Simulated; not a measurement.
# AlO− (triplet): one geometry, many settings, part 2 of 2

Gaussian basis; the settings change from run to run. The steps go on from the part before.

### 7 NEVPT4(SD)(2,5)/def2-SVP

File in.yaml:

```yaml
crystal:
  periodic: [false, false, false]
  atoms:
    - {symbol: Al, position_ang: [0.000000, 0.000000, 0.000000]}
    - {symbol: O, position_ang: [0.000000, 0.000000, 1.656900]}
basis:
  gaussian: {orbitals: def2-SVP}
total_charge: -1
magnetization: {spin_polarized: false, initial_magnetization: 2}
correlation: {method: fic_nevpt4_sd, electrons: valence, active_space: {window: {electrons: 2, orbitals: 5}}}
```

The run is started by

```sh
$ dft run in.yaml --threads 1 --pin off --events-out ev --progress --plain --max-ram 2393MiB
```

Standard output:

```text
Functional definition: HF
  name "HF"
  cite "Fock, Z. Phys. 61, 126 (1930) doi:10.1007/BF01340294"
  parent pbe
  exchange = exact_x
  correlation = 0
286 factors; integrals over basis functions are off by at most 5.5e-4 eV
mean field evaluation 1: about -8612.5620 eV, gradient 1.4e1 eV
mean field evaluation 2: about -8612.6308 eV, gradient 1.4e1 eV
mean field evaluation 4: about -8613.2458 eV, gradient 2.0e0 eV
mean field evaluation 8: about -8613.2717 eV, gradient 4.7e-1 eV
mean field evaluation 16: about -8613.4080 eV, gradient 6.1e-2 eV
mean field evaluation 32: about -8614.0976 eV, gradient 1.7e-3 eV
mean field evaluation 64: about -8610.0015 eV, gradient 3.5e1 eV
mean field evaluation 96: about -8610.5555 eV, gradient 3.2e1 eV
mean field evaluation 128: about -8613.8351 eV, gradient 2.1e-6 eV
mean field evaluation 160: about -8613.2936 eV, gradient 6.5e0 eV
mean field evaluation 192: about -8613.8318 eV, gradient 9.5e-1 eV
mean field evaluation 224: about -8613.2561 eV, gradient 7.9e-1 eV
mean field evaluation 256: about -8613.2634 eV, gradient 1.3e-3 eV
mean field evaluation 288: about -8614.0778 eV, gradient 5.9e-1 eV
mean field -8614.09758831 eV, -316.5622475252 hartree, gradient 1.8e-6 eV, S^2 2.000000; 19 other end points of the search recorded, 0 dependent functions left out
reference -8614.09758831 eV, -316.5622475252 hartree; 12, 10 occupied and 20, 22 virtual orbitals, 286 factors
state -8614.10151755 eV, -316.5623919222 hartree
state -8614.10151755 eV, -316.5623919222 hartree; corrected -8619.77200171 eV, -316.7707783715 hartree
state -8613.45165255 eV, -316.5385098241 hartree
state -8613.45165255 eV, -316.5385098241 hartree; corrected -8620.27363632 eV, -316.7892131036 hartree
state -8613.45165255 eV, -316.5385098241 hartree; corrected -8620.27363632 eV, -316.7892131036 hartree
WARN: 1 active orbitals are nearly empty or full. The corrections depend on them more than the energy does, and are more stable in an active space without them
WARN: the results are in doubt because another end's mean lies 0.650 eV lower, and its corrected mean 0.502 eV higher
Total energy: -8620.27363632 eV, -316.7892131036 hartree
In doubt: another end's mean lies 0.650 eV lower, and its corrected mean 0.502 eV higher
```

It took 4 s on 1 thread of Intel Xeon 6975P-C, shared host.

From the report: 12 determinants; active occupations 1.00, 1.00, 0.00, 0.00, 0.00. The program marks this result as in doubt; its last lines say why.

### 8 CCSD(T) on ROHF/cc-pVTZ-DK

File in.yaml:

```yaml
crystal:
  periodic: [false, false, false]
  atoms:
    - {symbol: Al, position_ang: [0.000000, 0.000000, 0.000000]}
    - {symbol: O, position_ang: [0.000000, 0.000000, 1.656900]}
basis:
  gaussian: {orbitals: cc-pVTZ-DK}
total_charge: -1
magnetization: {spin_polarized: false, initial_magnetization: 2}
correlation: {method: ccsd_t, electrons: outside_noble_gas}
output: {forces: true}
```

Same command.

Standard output:

```text
Functional definition: HF
  name "HF"
  cite "Fock, Z. Phys. 61, 126 (1930) doi:10.1007/BF01340294"
  parent pbe
  exchange = exact_x
  correlation = 0
400 factors; integrals over basis functions are off by at most 1.3e-3 eV
mean field evaluation 1: about -8631.0713 eV, gradient 1.6e1 eV
mean field evaluation 2: about -8631.0913 eV, gradient 1.6e1 eV
mean field evaluation 4: about -8632.0158 eV, gradient 1.9e0 eV
mean field evaluation 8: about -8632.1852 eV, gradient 1.7e0 eV
mean field evaluation 16: about -8632.3100 eV, gradient 1.6e-5 eV
mean field evaluation 32: about -8632.2949 eV, gradient 2.2e-2 eV
mean field evaluation 64: about -8632.2708 eV, gradient 2.7e-6 eV
mean field evaluation 96: about -8629.9104 eV, gradient 1.5e0 eV
mean field evaluation 128: about -8632.3079 eV, gradient 5.0e-1 eV
mean field evaluation 160: about -8632.4554 eV, gradient 1.3e0 eV
mean field evaluation 192: about -8632.2708 eV, gradient 7.8e-4 eV
mean field evaluation 224: about -8632.3094 eV, gradient 2.2e-1 eV
mean field evaluation 256: about -8632.3003 eV, gradient 7.4e-1 eV
mean field evaluation 288: about -8632.2619 eV, gradient 7.7e-1 eV
mean field evaluation 320: about -8631.2875 eV, gradient 1.2e1 eV
mean field evaluation 352: about -8627.3158 eV, gradient 4.8e0 eV
mean field evaluation 384: about -8629.9169 eV, gradient 2.5e-4 eV
mean field evaluation 416: about -8632.4938 eV, gradient 2.8e-2 eV
mean field evaluation 448: about -8632.1511 eV, gradient 1.7e0 eV
mean field evaluation 480: about -8627.5247 eV, gradient 6.3e-1 eV
mean field evaluation 512: about -8627.1573 eV, gradient 7.0e-1 eV
mean field evaluation 544: about -8627.1533 eV, gradient 2.7e-3 eV
mean field evaluation 576: about -8632.3100 eV, gradient 3.6e-2 eV
mean field evaluation 608: about -8632.4886 eV, gradient 1.1e0 eV
mean field evaluation 640: about -8631.9171 eV, gradient 1.9e-1 eV
mean field evaluation 672: about -8631.9100 eV, gradient 1.2e-1 eV
mean field evaluation 704: about -8631.9086 eV, gradient 1.5e-1 eV
mean field evaluation 736: about -8631.9043 eV, gradient 4.2e-1 eV
mean field evaluation 768: about -8631.9003 eV, gradient 3.3e-1 eV
mean field evaluation 800: about -8631.9490 eV, gradient 7.0e-1 eV
mean field evaluation 832: about -8631.9019 eV, gradient 2.9e-1 eV
mean field evaluation 864: about -8629.7923 eV, gradient 4.7e0 eV
mean field evaluation 896: about -8627.3304 eV, gradient 7.8e-4 eV
mean field evaluation 928: about -8632.4938 eV, gradient 4.7e-3 eV
mean field evaluation 960: about -8632.3100 eV, gradient 1.2e-3 eV
mean field evaluation 992: about -8628.3518 eV, gradient 5.9e-1 eV
mean field evaluation 1024: about -8627.0404 eV, gradient 1.2e1 eV
mean field evaluation 1056: about -8629.9135 eV, gradient 1.4e-1 eV
mean field -8632.49381806 eV, -317.2382964992 hartree, gradient 2.7e-6 eV, S^2 2.000000; 21 other end points of the search recorded, 0 dependent functions left out
mean field evaluation 1088: about -8631.5785 eV, gradient 6.9e0 eV
mean field evaluation 1120: about -8632.4333 eV, gradient 1.7e0 eV
mean field evaluation 1152: about -8632.5076 eV, gradient 2.2e-4 eV
mean field evaluation 1184: about -8632.3544 eV, gradient 3.2e0 eV
mean field evaluation 1216: about -8632.2847 eV, gradient 6.0e0 eV
determinant -8632.49381806 eV, -317.2382964992 hartree, with singles and doubles -8640.05523342 eV, -317.5161733886 hartree
determinant -8632.31003549 eV, -317.2315426142 hartree, with singles and doubles -8640.63744451 eV, -317.5375692513 hartree
determinant -8632.27075918 eV, -317.2300992364 hartree, with singles and doubles -8639.83974402 eV, -317.5082542989 hartree
determinant -8630.43385525 eV, -317.1625942624 hartree, with singles and doubles -8638.19171039 eV, -317.4476901803 hartree
determinant -8629.93911913 eV, -317.1444130452 hartree, with singles and doubles -8638.71149232 eV, -317.4667918137 hartree
determinant -8629.91690169 eV, -317.1435965693 hartree, with singles and doubles -8638.72033154 eV, -317.4671166490 hartree
determinant -8629.88526633 eV, -317.1424339912 hartree, with singles and doubles -8638.73471819 eV, -317.4676453486 hartree
6 core orbitals not correlated: weight in the atoms' cores, before any rotation towards them, 1.000 or more for the frozen orbitals, at most 0.000 for the correlated occupied ones
reference -8632.31003549 eV, -317.2315426142 hartree; 6, 4 occupied and 52, 54 virtual orbitals, 400 factors
second order -8.36707224 eV of doubles, -0.03032994 eV of singles
cycle   1  -8.28025801 eV  change   -4.9e-1 eV  update   2.9e-2
cycle   2  -8.31285134 eV  change   -3.3e-2 eV  update   1.1e-2
cycle   3  -8.31145664 eV  change    1.4e-3 eV  update   7.7e-3
cycle   4  -8.31634993 eV  change   -4.9e-3 eV  update   4.1e-3
cycle   5  -8.31947902 eV  change   -3.1e-3 eV  update   2.9e-3
cycle   6  -8.32305433 eV  change   -3.6e-3 eV  update   1.6e-3
cycle   7  -8.32334204 eV  change   -2.9e-4 eV  update   7.8e-4
cycle   8  -8.32358897 eV  change   -2.5e-4 eV  update   3.4e-4
cycle   9  -8.32358878 eV  change    1.9e-7 eV  update   1.6e-4
cycle  10  -8.32344759 eV  change    1.4e-4 eV  update   6.6e-5
cycle  11  -8.32344451 eV  change    3.1e-6 eV  update   2.7e-5
cycle  12  -8.32344759 eV  change   -3.1e-6 eV  update   1.0e-5
cycle  13  -8.32343953 eV  change    8.1e-6 eV  update   6.1e-6
cycle  14  -8.32344315 eV  change   -3.6e-6 eV  update   2.9e-6
cycle  15  -8.32344298 eV  change    1.7e-7 eV  update   1.6e-6
cycle  16  -8.32344255 eV  change    4.3e-7 eV  update   8.1e-7
perturbative correction -0.49213809 eV, -0.0180857413 hartree
the calculation of the forces begins
Total energy: -8641.12561613 eV, -317.5555092274 hartree
Relativity: scalar
Atom 0 at     0.000000     0.000000     0.000000 Å, force     0.000000     0.000000    -0.739581 eV/Å
Atom 1 at     0.000000     0.000000     1.656900 Å, force    -0.000000    -0.000000     0.739581 eV/Å
Dipole moment:    -0.000000    -0.000000    -0.113217 e Å
```

Wall time 14 s (1 thread of Intel Xeon 6975P-C, shared host); peak memory 0.27 GiB.

From the report: correlation -8.8156 eV; T1 0.051; largest double amplitude 0.05.

### 9 CASSCF(4,9)/6-31G

File in.yaml:

```yaml
crystal:
  periodic: [false, false, false]
  atoms:
    - {symbol: Al, position_ang: [0.000000, 0.000000, 0.000000]}
    - {symbol: O, position_ang: [0.000000, 0.000000, 1.656900]}
basis:
  gaussian: {orbitals: 6-31G}
total_charge: -1
magnetization: {spin_polarized: false, initial_magnetization: 2}
correlation: {active_space: {window: {electrons: 4, orbitals: 9}}}
```

Launched as before.

Standard output:

```text
Functional definition: HF
  name "HF"
  cite "Fock, Z. Phys. 61, 126 (1930) doi:10.1007/BF01340294"
  parent pbe
  exchange = exact_x
  correlation = 0
216 factors; integrals over basis functions are off by at most 1.4e-4 eV
mean field evaluation 1: about -8615.1162 eV, gradient 1.4e1 eV
mean field evaluation 2: about -8615.2731 eV, gradient 1.3e1 eV
mean field evaluation 4: about -8615.9326 eV, gradient 2.8e0 eV
mean field evaluation 8: about -8616.0273 eV, gradient 1.7e0 eV
mean field evaluation 16: about -8616.2549 eV, gradient 7.1e-2 eV
mean field evaluation 32: about -8616.6194 eV, gradient 1.3e0 eV
mean field evaluation 64: about -8616.2488 eV, gradient 1.3e-1 eV
mean field evaluation 96: about -8616.2550 eV, gradient 1.2e-2 eV
mean field evaluation 128: about -8616.8572 eV, gradient 7.4e-1 eV
mean field evaluation 160: about -8616.6985 eV, gradient 1.2e0 eV
mean field evaluation 192: about -8616.7029 eV, gradient 3.5e-1 eV
mean field evaluation 224: about -8616.8374 eV, gradient 2.5e0 eV
mean field evaluation 256: about -8615.7904 eV, gradient 5.5e0 eV
mean field evaluation 288: about -8615.8846 eV, gradient 2.1e-1 eV
mean field evaluation 320: about -8615.8664 eV, gradient 4.2e-1 eV
mean field evaluation 352: about -8615.8820 eV, gradient 2.2e-1 eV
mean field -8616.91655103 eV, -316.6658424946 hartree, gradient 1.8e-6 eV, S^2 2.000000; 17 other end points of the search recorded, 0 dependent functions left out
reference -8616.91655103 eV, -316.6658424946 hartree; 12, 10 occupied and 10, 12 virtual orbitals, 216 factors
state -8617.76534727 eV, -316.6970351812 hartree
2 active orbitals were swapped for others, from the solution at -8617.57205821 eV, -316.6899319390 hartree to that at -8617.76534727 eV, -316.6970351812 hartree; typed "places" are swapped only where nearly empty or full, and so, without "given_window_search", are "orbital_numbers", "shells" and a window whose orbitals a file names under [Active]
Total energy: -8617.76534727 eV, -316.6970351812 hartree
```

Wall time 12 s (1 thread of Intel Xeon 6975P-C, shared host).

From the report: 1,296 determinants; active occupations 1.49, 1.49, 0.50, 0.50, 0.01, 0.01, 0.00, 0.00, 0.00.

### 10 BCCD(T) on UHF/def2-SVPD

File in.yaml:

```yaml
crystal:
  periodic: [false, false, false]
  atoms:
    - {symbol: Al, position_ang: [0.000000, 0.000000, 0.000000]}
    - {symbol: O, position_ang: [0.000000, 0.000000, 1.656900]}
basis:
  gaussian: {orbitals: def2-SVPD}
total_charge: -1
magnetization: {spin_polarized: true, initial_magnetization: 2}
correlation: {method: bccd_t, electrons: outside_noble_gas}
```

The command is unchanged.

Standard output:

```text
Functional definition: HF
  name "HF"
  cite "Fock, Z. Phys. 61, 126 (1930) doi:10.1007/BF01340294"
  parent pbe
  exchange = exact_x
  correlation = 0
433 factors; integrals over basis functions are off by at most 7.7e-4 eV
mean field evaluation 1: about -8610.7611 eV, gradient 2.0e1 eV
mean field evaluation 2: about -8610.7674 eV, gradient 2.0e1 eV
mean field evaluation 4: about -8613.2204 eV, gradient 2.4e0 eV
mean field evaluation 8: about -8613.3740 eV, gradient 2.9e-1 eV
mean field evaluation 16: about -8613.3835 eV, gradient 1.1e-1 eV
mean field evaluation 32: about -8613.3875 eV, gradient 7.3e-6 eV
mean field evaluation 64: about -8614.6902 eV, gradient 1.7e-4 eV
mean field evaluation 96: about -8610.7611 eV, gradient 2.0e1 eV
mean field evaluation 128: about -8613.6707 eV, gradient 1.5e-1 eV
mean field evaluation 160: about -8614.4516 eV, gradient 3.3e-3 eV
mean field evaluation 192: about -8614.4874 eV, gradient 4.6e-1 eV
mean field evaluation 224: about -8614.1212 eV, gradient 1.3e0 eV
mean field evaluation 256: about -8614.3577 eV, gradient 3.5e0 eV
mean field evaluation 288: about -8614.5778 eV, gradient 2.3e0 eV
mean field evaluation 320: about -8614.4486 eV, gradient 6.4e-2 eV
mean field evaluation 352: about -8614.6347 eV, gradient 1.8e-1 eV
mean field evaluation 384: about -8614.6366 eV, gradient 6.0e-2 eV
mean field evaluation 416: about -8614.6370 eV, gradient 3.0e-4 eV
mean field evaluation 448: about -8613.2929 eV, gradient 2.3e0 eV
mean field evaluation 480: about -8612.6579 eV, gradient 7.5e-1 eV
mean field evaluation 512: about -8611.5020 eV, gradient 1.3e0 eV
mean field evaluation 544: about -8611.1772 eV, gradient 2.5e-1 eV
mean field evaluation 576: about -8614.6902 eV, gradient 1.1e-2 eV
mean field evaluation 608: about -8614.6182 eV, gradient 4.5e-1 eV
mean field evaluation 640: about -8614.4476 eV, gradient 1.7e-1 eV
mean field evaluation 672: about -8613.6712 eV, gradient 1.8e-2 eV
mean field evaluation 704: about -8612.7020 eV, gradient 4.0e-1 eV
mean field evaluation 736: about -8610.7052 eV, gradient 1.7e1 eV
mean field evaluation 768: about -8611.5322 eV, gradient 1.9e-3 eV
mean field evaluation 800: about -8611.5326 eV, gradient 6.6e-2 eV
mean field evaluation 832: about -8612.9033 eV, gradient 2.3e0 eV
mean field evaluation 864: about -8610.8424 eV, gradient 2.6e0 eV
mean field evaluation 896: about -8609.4368 eV, gradient 8.6e-4 eV
mean field evaluation 928: about -8614.4486 eV, gradient 4.1e-4 eV
mean field evaluation 960: about -8614.2868 eV, gradient 2.1e0 eV
mean field evaluation 992: about -8612.6667 eV, gradient 2.8e-2 eV
mean field evaluation 1024: about -8611.7314 eV, gradient 3.8e-1 eV
mean field evaluation 1056: about -8611.1238 eV, gradient 5.3e-3 eV
mean field evaluation 1088: about -8614.6902 eV, gradient 3.7e-3 eV
mean field evaluation 1120: about -8613.6712 eV, gradient 9.1e-4 eV
mean field evaluation 1152: about -8614.6370 eV, gradient 1.6e-3 eV
mean field evaluation 1184: about -8614.6370 eV, gradient 1.3e-2 eV
mean field evaluation 1216: about -8612.7925 eV, gradient 8.2e-1 eV
mean field evaluation 1248: about -8612.7712 eV, gradient 1.4e-3 eV
mean field evaluation 1280: about -8611.5322 eV, gradient 8.2e-4 eV
mean field evaluation 1312: about -8611.1798 eV, gradient 3.8e-1 eV
mean field evaluation 1344: about -8614.6877 eV, gradient 2.0e-1 eV
mean field evaluation 1376: about -8614.6351 eV, gradient 1.5e-1 eV
mean field evaluation 1408: about -8612.6753 eV, gradient 2.1e-1 eV
mean field evaluation 1440: about -8611.5323 eV, gradient 3.9e-2 eV
mean field evaluation 1472: about -8613.3875 eV, gradient 3.0e-4 eV
mean field evaluation 1504: about -8611.4759 eV, gradient 7.3e-3 eV
mean field evaluation 1536: about -8612.8266 eV, gradient 3.8e0 eV
mean field evaluation 1568: about -8610.9459 eV, gradient 3.0e-4 eV
mean field -8614.69019568 eV, -316.5840254445 hartree, gradient 1.6e-6 eV, S^2 2.052459; 30 other end points of the search recorded, 0 dependent functions left out
determinant -8614.69019568 eV, -316.5840254445 hartree, with singles and doubles -8620.66065822 eV, -316.8034358961 hartree
determinant -8614.63703466 eV, -316.5820718131 hartree, with singles and doubles -8621.59263760 eV, -316.8376855064 hartree
determinant -8614.44864249 eV, -316.5751485286 hartree, with singles and doubles -8620.43388173 eV, -316.7951020138 hartree
determinant -8613.67120744 eV, -316.5465783175 hartree, with singles and doubles -8619.65469466 eV, -316.7664674170 hartree
determinant -8613.38751625 eV, -316.5361528585 hartree, with singles and doubles -8620.38215048 eV, -316.7932009251 hartree
determinant -8612.77116526 eV, -316.5135023774 hartree, with singles and doubles -8619.93034942 eV, -316.7765975425 hartree
determinant -8612.66670899 eV, -316.5096636800 hartree, with singles and doubles -8618.87741642 eV, -316.7379029683 hartree
determinant -8611.53506893 eV, -316.4680766752 hartree, with singles and doubles -8617.81446872 eV, -316.6988403609 hartree
determinant -8611.53216332 eV, -316.4679698958 hartree, with singles and doubles -8617.77047654 eV, -316.6972236782 hartree
determinant -8611.47592787 eV, -316.4659032813 hartree, with singles and doubles -8617.92009488 eV, -316.7027220508 hartree
determinant -8611.36035477 eV, -316.4616560479 hartree, with singles and doubles -8617.42622789 eV, -316.6845727738 hartree
determinant -8614.69019568 eV, -316.5840254445 hartree, with singles and doubles -8620.66482016 eV, -316.8035888446 hartree
determinant -8614.63703466 eV, -316.5820718131 hartree, with singles and doubles -8621.59738479 eV, -316.8378599625 hartree
6 core orbitals not correlated: weight in the atoms' cores, before any rotation towards them, 1.000 or more for the frozen orbitals, at most 0.000 for the correlated occupied ones
reference -8614.63703466 eV, -316.5820718131 hartree; 6, 4 occupied and 35, 37 virtual orbitals, 433 factors
second order -7.02446294 eV of doubles, -0.00000000 eV of singles
cycle   1  -6.85160114 eV  change    1.1e-1 eV  update   4.3e-2
cycle   2  -6.88461827 eV  change   -3.3e-2 eV  update   2.0e-2
cycle   3  -6.89872604 eV  change   -1.4e-2 eV  update   5.7e-3
cycle   4  -6.89161431 eV  change    7.1e-3 eV  update   1.5e-3
cycle   5  -6.89142707 eV  change    1.9e-4 eV  update   8.3e-4
cycle   6  -6.89195786 eV  change   -5.3e-4 eV  update   3.1e-4
cycle   7  -6.89202937 eV  change   -7.2e-5 eV  update   1.6e-4
cycle   8  -6.89196775 eV  change    6.2e-5 eV  update   8.8e-5
cycle   9  -6.89195432 eV  change    1.3e-5 eV  update   5.2e-5
cycle  10  -6.89197785 eV  change   -2.4e-5 eV  update   3.3e-5
cycle  11  -6.89195995 eV  change    1.8e-5 eV  update   2.2e-5
cycle  12  -6.89196188 eV  change   -1.9e-6 eV  update   1.2e-5
perturbative correction -0.42713354 eV, -0.0156968682 hartree
Total energy: -8621.95613008 eV, -316.8510436087 hartree
```

It took 9.5 s on 1 thread of Intel Xeon 6975P-C, shared host.

From the report: ⟨S²⟩ of the determinant 2.014 (pure triplet: 2.00); correlation -7.3191 eV; largest double amplitude 0.03.

### 11 The runs in one table

 † marks a result that the program doubts.

```
                                level         correlated  functions  energy (eV)    time
                     MP2 on UHF/6-31G  outside noble gas         22   -8619.8813  0.63 s
                BCCD on UHF/cc-pVDZ †            valence         32   -8624.3245     4 s
CCSD(T)/6-31++G** (on B3LYP orbitals)  outside noble gas         42   -8624.9220  0.93 s
                 CCSDT on ROHF/STO-3G  outside noble gas         14   -8502.4767     1 s
             CCSD on ROHF/aug-cc-pVDZ  outside noble gas         50   -8625.9830   1.1 s
           NEVPT4(SD)(2,5)/def2-SVP †            valence         32   -8620.2736     4 s
           CCSD(T) on ROHF/cc-pVTZ-DK  outside noble gas         64   -8641.1256    14 s
                    CASSCF(4,9)/6-31G                            22   -8617.7653    12 s
             BCCD(T) on UHF/def2-SVPD  outside noble gas         47   -8621.9561   9.5 s
```

### 12 Summary of results

What follows sums up all 2 parts.

| quantity | value |
| --- | --- |
| runs | 9 |
| quickest | MP2 on UHF/6-31G, 0.63 s |
| slowest | CCSD(T) on ROHF/cc-pVTZ-DK, 14 s |

**Reading.** Total energies in different bases, with other cores or another treatment of relativity can't be set against each other. CCSD(T) on ROHF/cc-pVTZ-DK took 22 times as long as MP2 on UHF/6-31G; the jobs differ in more than the method.
